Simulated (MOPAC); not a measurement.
Input file for MOPAC: PM3 on C2H8 (a complex).

```
PM3 1SCF PRECISE CHARGE=0 THREADS=1
C2H8

C      0.04221449 1    -0.11211833 1     0.06518686 1
H     -0.06439398 1    -1.09325900 1     0.52546081 1
H      0.07891513 1    -0.21940730 1    -1.01807791 1
H     -0.80741849 1     0.51078816 1     0.34105329 1
H      0.96164519 1     0.35402960 1     0.41628357 1
C     -0.04219747 1     0.11208632 1     3.73483223 1
H     -0.25845007 1     1.07550144 1     3.27557797 1
H     -0.79345242 1    -0.61283640 1     3.42489434 1
H      0.94191785 1    -0.22788105 1     3.41568132 1
H     -0.05874365 1     0.21301600 1     4.81919287 1
```

Program output:

```
*******************************************************************************
 **                                                                           **
 **                              MOPAC v23.2.5                                **
 **                                                                           **
 *******************************************************************************
 ** MOPAC's Digital Object Identifier: https://doi.org/10.5281/zenodo.6511958 **
 **                                                                           **
 ** Please cite the open-source release paper for use of this MOPAC version:  **
 ** J. E. Moussa and J. J. P. Stewart (2026)                                  **
 ** MOPAC: An open-source semiempirical molecular orbital program             **
 ** J. Open Source Softw., 11(119), 8025, https://doi.org/10.21105/joss.08025 **
 *******************************************************************************

                              PM3 CALCULATION RESULTS

 *******************************************************************************
 *  PM3        - The PM3 Hamiltonian to be used
 *
 *
 *
 *                 CHARGE ON SYSTEM = 0
 *
 *
 *
 *  PRECISE    - TIGHTER CRITERIA TO BE USED
 *  1SCF       - DO 1 SCF AND THEN STOP
 *  THREADS=1  - MULTI-THREADING NOT USED
 *  T=         - A TIME OF 172800.0 SECONDS REQUESTED
 *  DUMP=N     - RESTART FILE WRITTEN EVERY 7200.0 SECONDS REQUESTED
 *******************************************************************************
PM3 1SCF PRECISE CHARGE=0 THREADS=1
 C2H8

   ATOM   CHEMICAL          X               Y               Z
  NUMBER   SYMBOL      (ANGSTROMS)     (ANGSTROMS)     (ANGSTROMS)

     1       C          0.04221449  *  -0.11211833  *   0.06518686  *
     2       H         -0.06439398  *  -1.09325900  *   0.52546081  *
     3       H          0.07891513  *  -0.21940730  *  -1.01807791  *
     4       H         -0.80741849  *   0.51078816  *   0.34105329  *
     5       H          0.96164519  *   0.35402960  *   0.41628357  *
     6       C         -0.04219747  *   0.11208632  *   3.73483223  *
     7       H         -0.25845007  *   1.07550144  *   3.27557797  *
     8       H         -0.79345242  *  -0.61283640  *   3.42489434  *
     9       H          0.94191785  *  -0.22788105  *   3.41568132  *
    10       H         -0.05874365  *   0.21301600  *   4.81919287  *



          CARTESIAN COORDINATES

    NO.       ATOM           X           Y           Z

     1         C          0.0422     -0.1121      0.0652
     2         H         -0.0644     -1.0933      0.5255
     3         H          0.0789     -0.2194     -1.0181
     4         H         -0.8074      0.5108      0.3411
     5         H          0.9616      0.3540      0.4163
     6         C         -0.0422      0.1121      3.7348
     7         H         -0.2585      1.0755      3.2756
     8         H         -0.7935     -0.6128      3.4249
     9         H          0.9419     -0.2279      3.4157
    10         H         -0.0587      0.2130      4.8192

  H: (PM3): J. J. P. STEWART, J. COMP. CHEM. 10, 209 (1989).
  C: (PM3): J. J. P. STEWART, J. COMP. CHEM. 10, 209 (1989).

           Empirical Formula: C2 H8  =    10 atoms



      MOLECULAR POINT GROUP   :   D3


      RHF CALCULATION, NO. OF DOUBLY OCCUPIED LEVELS = 8


 -------------------------------------------------------------------------------
 PM3 1SCF PRECISE CHARGE=0 THREADS=1
 C2H8



     1SCF WAS SPECIFIED, SO BFGS WAS NOT USED
     SCF FIELD WAS ACHIEVED


                              PM3 CALCULATION
                                                       MOPAC v23.2.5 Linux




          FINAL HEAT OF FORMATION =        -26.31393 KCAL/MOL =    -110.09747 KJ/MOL


          COSMO AREA              =        101.03 SQUARE ANGSTROMS
          COSMO VOLUME            =         79.90 CUBIC ANGSTROMS

          IONIZATION POTENTIAL    =         13.434650 EV
          HOMO LUMO ENERGIES (EV) =        -13.435  4.138
          NO. OF FILLED LEVELS    =          8
          MOLECULAR WEIGHT        =         32.0852         POINT GROUP:  D3

          MOLECULAR DIMENSIONS (Angstroms)

            Atom       Atom       Distance
            H    10    H     3     5.85488
            H     5    H     8     2.06143
            H     9    H     4     1.83549


          SCF CALCULATIONS        =          1





   ATOM   CHEMICAL          X               Y               Z
  NUMBER   SYMBOL      (ANGSTROMS)     (ANGSTROMS)     (ANGSTROMS)

     1       C          0.04221449  *  -0.11211833  *   0.06518686  *
     2       H         -0.06439398  *  -1.09325900  *   0.52546081  *
     3       H          0.07891513  *  -0.21940730  *  -1.01807791  *
     4       H         -0.80741849  *   0.51078816  *   0.34105329  *
     5       H          0.96164519  *   0.35402960  *   0.41628357  *
     6       C         -0.04219747  *   0.11208632  *   3.73483223  *
     7       H         -0.25845007  *   1.07550144  *   3.27557797  *
     8       H         -0.79345242  *  -0.61283640  *   3.42489434  *
     9       H          0.94191785  *  -0.22788105  *   3.41568132  *
    10       H         -0.05874365  *   0.21301600  *   4.81919287  *

                             CARTESIAN COORDINATES

   1    C        0.042214490    -0.112118330     0.065186860
   2    H       -0.064393980    -1.093259000     0.525460810
   3    H        0.078915130    -0.219407300    -1.018077910
   4    H       -0.807418490     0.510788160     0.341053290
   5    H        0.961645190     0.354029600     0.416283570
   6    C       -0.042197470     0.112086320     3.734832230
   7    H       -0.258450070     1.075501440     3.275577970
   8    H       -0.793452420    -0.612836400     3.424894340
   9    H        0.941917850    -0.227881050     3.415681320
  10    H       -0.058743650     0.213016000     4.819192870


           Empirical Formula: C2 H8  =    10 atoms



      MOLECULAR POINT GROUP   :   D3


                  EIGENVALUES
 -30.57235 -29.14231 -13.83140 -13.77422 -13.76464 -13.50122 -13.49000 -13.43465
   4.13825   4.33193   4.54106   4.54603   4.58453   4.59267   4.61847   4.62329


              NET ATOMIC CHARGES AND DIPOLE CONTRIBUTIONS

  ATOM NO.   TYPE          CHARGE      No. of ELECS.   s-Pop       p-Pop
    1          C          -0.113782        4.1138     1.11292     3.00086
    2          H           0.028600        0.9714     0.97140
    3          H           0.028248        0.9718     0.97175
    4          H           0.028445        0.9716     0.97155
    5          H           0.028488        0.9715     0.97151
    6          C          -0.113778        4.1138     1.11291     3.00086
    7          H           0.028579        0.9714     0.97142
    8          H           0.028451        0.9715     0.97155
    9          H           0.028501        0.9715     0.97150
   10          H           0.028248        0.9718     0.97175
 DIPOLE           X         Y         Z       TOTAL
 POINT-CHG.     0.000    -0.000     0.000     0.000
 HYBRID        -0.000     0.000    -0.000     0.000
 SUM            0.000    -0.000     0.000     0.000


          ATOMIC ORBITAL ELECTRON POPULATIONS

     Atom    s        px        py        pz
    1  C   1.11292   1.00034   1.00043   1.00010
    2  H   0.97140
    3  H   0.97175
    4  H   0.97155
    5  H   0.97151
    6  C   1.11291   1.00035   1.00042   1.00010
    7  H   0.97142
    8  H   0.97155
    9  H   0.97150
   10  H   0.97175

 **********************
 *                    *
 * JOB ENDED NORMALLY *
 *                    *
 **********************




 == MOPAC DONE ==
```

The run finished.

Cost: about 0.03 core-seconds (a rough figure).
